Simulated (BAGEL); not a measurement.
**HF/6-31G(d) (density fitting with cc-pvqz-jkfit, spherical functions) run of C2H6O (dimethyl ether)**

What is the vertical singlet–triplet gap of C2H6O (dimethyl ether) at HF/6-31G* (density fitting with cc-pvqz-jkfit, spherical functions)? 

The results are computed with BAGEL 1.2.2.

**Measured values to compare with.**

NIST CCCBDB quotes, for the gas: dipole moment 1.3 D.

The session ends by setting its results against them.

## 1. Starting point

C2H6O: 9 atoms, total charge 0, spin state singlet. As SMILES, `COC`. The coordinates come from a PBE0-D4/def2-TZVP relaxation.

Bond lengths: C1–O2 1.399 Å, O2–C3 1.399 Å, C1–H4 1.100 Å, C1–H5 1.090 Å, C1–H6 1.100 Å, C3–H7 1.100 Å, C3–H8 1.090 Å, C3–H9 1.100 Å. Some angles: C1–O2–C3 112.1°, O2–C1–H4 111.6°, O2–C1–H5 107.7°, O2–C1–H6 111.6°, O2–C3–H7 111.6°, O2–C3–H8 107.7°, O2–C3–H9 111.6°, H4–C1–H5 108.9°, H4–C1–H6 108.2°, H5–C1–H6 108.9°.

## 2. A single-point energy at HF/6-31G(d) (density fitting with cc-pvqz-jkfit, spherical functions)

The input, hf.json:

```json
{ "bagel" : [

{
  "title" : "molecule",
  "basis" : "6-31gs.json",
  "df_basis" : "cc-pvqz-jkfit",
  "angstrom" : "true",
  "geometry" : [
    { "atom" : "C", "xyz" : [   -0.413190,    0.872670,   -0.645330 ] },
    { "atom" : "O", "xyz" : [    0.563380,   -0.127830,   -0.595980 ] },
    { "atom" : "C", "xyz" : [    0.479050,   -0.887610,    0.575660 ] },
    { "atom" : "H", "xyz" : [   -1.427650,    0.449000,   -0.618190 ] },
    { "atom" : "H", "xyz" : [   -0.283130,    1.417120,   -1.580990 ] },
    { "atom" : "H", "xyz" : [   -0.312930,    1.577090,    0.193180 ] },
    { "atom" : "H", "xyz" : [   -0.493490,   -1.394000,    0.659910 ] },
    { "atom" : "H", "xyz" : [    1.266920,   -1.640470,    0.540090 ] },
    { "atom" : "H", "xyz" : [    0.621040,   -0.265980,    1.471640 ] }
  ]
},
{
  "title" : "hf"
},
{
  "title" : "print",
  "file" : "orbitals.molden",
  "orbitals" : "true"
}

]}
```

The basis set 6-31G* is read from a file made from the Basis Set Exchange's data (not shown).

Run with:

```bash
BAGEL_NUM_THREADS=1 BAGEL hf.json > hf.out
```

Output:

```text
* using 1 threads per process

  ===============================================================
  ===============================================================

  *** Geometry ***

  { "atom" : "C", "xyz" : [     -0.780816,      1.649107,     -1.219497 ] },
  { "atom" : "O", "xyz" : [      1.064634,     -0.241564,     -1.126239 ] },
  { "atom" : "C", "xyz" : [      0.905273,     -1.677340,      1.087840 ] },
  { "atom" : "H", "xyz" : [     -2.697868,      0.848487,     -1.168210 ] },
  { "atom" : "H", "xyz" : [     -0.535038,      2.677969,     -2.987638 ] },
  { "atom" : "H", "xyz" : [     -0.591352,      2.980268,      0.365057 ] },
  { "atom" : "H", "xyz" : [     -0.932561,     -2.634278,      1.247049 ] },
  { "atom" : "H", "xyz" : [      2.394132,     -3.100039,      1.020622 ] },
  { "atom" : "H", "xyz" : [      1.173596,     -0.502629,      2.780997 ] },

  Number of auxiliary basis functions:      624

  Since a DF basis is specified, we compute 2- and 3-index integrals:
    o Being stored without compression. Storage requirement is 0.015 GB

  Number of basis functions:       54
  Number of electrons      :       26

    * METHOD: MOLECULE                             0.34

  *** RHF ***

  === Nuclear Repulsion ===
    84.3554966651

      * DIIS with orbital gradients will be used.

  === RHF iteration (6-31gs.json) ===
      0       -153.95084491          0.02238891           0.03
      1       -154.03308488          0.01204197           0.03
      2       -154.06164012          0.00246268           0.03
      3       -154.06301069          0.00035373           0.03
      4       -154.06304308          0.00008094           0.03
      5       -154.06304522          0.00001771           0.03
      6       -154.06304537          0.00000456           0.03
      7       -154.06304538          0.00000101           0.03
      8       -154.06304538          0.00000029           0.03
      9       -154.06304538          0.00000010           0.03
     10       -154.06304538          0.00000002           0.03
     11       -154.06304538          0.00000001           0.03
    * SCF iteration converged.

    * Permanent dipole moment:
           (    0.404120,    -0.091692,    -0.427492) a.u.

    * METHOD: HF                                   0.49

    * METHOD: PRINT                                0.01

  ===============================================================
```

Run time: 0.96 s. Hardware: 1 thread of Arm Neoverse V1, shared host; peak memory 0.083 GiB.

## 3. The triplet, same level

The input, job.json:

```json
{ "bagel" : [

{
  "title" : "molecule",
  "basis" : "6-31gs.json",
  "df_basis" : "cc-pvqz-jkfit",
  "angstrom" : "true",
  "geometry" : [
    { "atom" : "C", "xyz" : [      -0.413190,       0.872670,      -0.645330 ] },
    { "atom" : "O", "xyz" : [       0.563380,      -0.127830,      -0.595980 ] },
    { "atom" : "C", "xyz" : [       0.479050,      -0.887610,       0.575660 ] },
    { "atom" : "H", "xyz" : [      -1.427650,       0.449000,      -0.618190 ] },
    { "atom" : "H", "xyz" : [      -0.283130,       1.417120,      -1.580990 ] },
    { "atom" : "H", "xyz" : [      -0.312930,       1.577090,       0.193180 ] },
    { "atom" : "H", "xyz" : [      -0.493490,      -1.394000,       0.659910 ] },
    { "atom" : "H", "xyz" : [       1.266920,      -1.640470,       0.540090 ] },
    { "atom" : "H", "xyz" : [       0.621040,      -0.265980,       1.471640 ] }
  ]
},

{
  "title" : "uhf",
  "nopen" : 2
},

{
  "title" : "print",
  "file" : "orbitals.molden",
  "orbitals" : "true"
}

]}
```

The basis set 6-31G* is read from a file made from the Basis Set Exchange's data (not shown).

Run with:

```bash
BAGEL_NUM_THREADS=1 BAGEL job.json > job.out
```

Output:

```text
* using 1 threads per process

  ===============================================================
  ===============================================================

  *** Geometry ***

  { "atom" : "C", "xyz" : [     -0.780816,      1.649107,     -1.219497 ] },
  { "atom" : "O", "xyz" : [      1.064634,     -0.241564,     -1.126239 ] },
  { "atom" : "C", "xyz" : [      0.905273,     -1.677340,      1.087840 ] },
  { "atom" : "H", "xyz" : [     -2.697868,      0.848487,     -1.168210 ] },
  { "atom" : "H", "xyz" : [     -0.535038,      2.677969,     -2.987638 ] },
  { "atom" : "H", "xyz" : [     -0.591352,      2.980268,      0.365057 ] },
  { "atom" : "H", "xyz" : [     -0.932561,     -2.634278,      1.247049 ] },
  { "atom" : "H", "xyz" : [      2.394132,     -3.100039,      1.020622 ] },
  { "atom" : "H", "xyz" : [      1.173596,     -0.502629,      2.780997 ] },

  Number of auxiliary basis functions:      624

  Since a DF basis is specified, we compute 2- and 3-index integrals:
    o Being stored without compression. Storage requirement is 0.015 GB

  Number of basis functions:       54
  Number of electrons      :       26

    * METHOD: MOLECULE                             0.34

  *** Open-shell HF ***

  === Nuclear Repulsion ===
    84.3554966651

      * DIIS with orbital gradients will be used.

  === UHF iteration (6-31gs.json) ===
      0       -153.58205939          0.04073795           0.07
      1       -153.68222879          0.02757222           0.07
      2       -153.71908807          0.01801870           0.07
      3       -153.74160102          0.00427659           0.07
      4       -153.74736629          0.00141901           0.07
      5       -153.74794012          0.00044226           0.07
      6       -153.74809531          0.00026417           0.06
      7       -153.74815530          0.00021289           0.07
      8       -153.74827945          0.00013439           0.07
      9       -153.74837001          0.00004228           0.07
     10       -153.74838191          0.00001864           0.07
     11       -153.74838529          0.00001188           0.07
     12       -153.74838654          0.00000583           0.07
     13       -153.74838677          0.00000279           0.07
     14       -153.74838679          0.00000124           0.06
     15       -153.74838679          0.00000070           0.06
     16       -153.74838679          0.00000031           0.06
     17       -153.74838679          0.00000013           0.06
     18       -153.74838679          0.00000007           0.06
     19       -153.74838679          0.00000004           0.06
     20       -153.74838679          0.00000002           0.06
     21       -153.74838679          0.00000001           0.06
    * SCF iteration converged.

    * S^2 (UHF) is 2.0133

    * Permanent dipole moment:
           (    0.063124,    -0.014329,    -0.066834) a.u.

    * METHOD: UHF                                  1.54

    * METHOD: PRINT                                0.01

  ===============================================================
```

It took 2 s on 1 thread of Arm Neoverse V1, shared host; peak memory 0.083 GiB.

## 4. Summary of results

Level: HF/6-31G* (density fitting with cc-pvqz-jkfit, spherical functions).

```
                                        quantity          value
                           singlet: total energy  -154.06305 Eh
                          singlet: dipole moment         1.51 D
                            singlet: HOMO energy      -11.40 eV
                            singlet: LUMO energy        6.38 eV
                          singlet: HOMO–LUMO gap       17.78 eV
                           triplet: total energy  -153.74839 Eh
                          triplet: dipole moment         0.24 D
                                   triplet: ⟨S²⟩          2.013
vertical energy of the triplet above the singlet       8.562 eV
```

**Reading.** At this shape the triplet lies 8.56 eV (197 kcal/mol) above the singlet. At HF/6-31G*: The measured dipole moment is 1.30 D (NIST CCCBDB); the computed value is 0.21 D (16 %) too high.
